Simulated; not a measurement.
According to DFT-LDA with PAW potentials, Zn in the hcp (Mg type) structure (P6_3/mmc) relaxes to a = 2.549 Å, c = 4.863 Å.

Electronic character: metallic (no gap).

Measured, for comparison: V (Å³/atom) 14.86 [static lattice; 0 K; as given in K. Lejaeghere, V. Van Speybroeck, G. Van Oost et al., Critical reviews in solid state and materials sciences (2013), arXiv:1204.2733] against 13.68. The calculation is for a static lattice.

Symmetry was held in the LDA relaxation. Axis ratios of metals converge slowly with the k-mesh, so a and c are less sure than the volume.

Potentials: the earlier of the program's two PAW sets. The files were generated under PBE; for other functionals the program regenerates the frozen cores, and for LDA and PBEsol the local potential too.
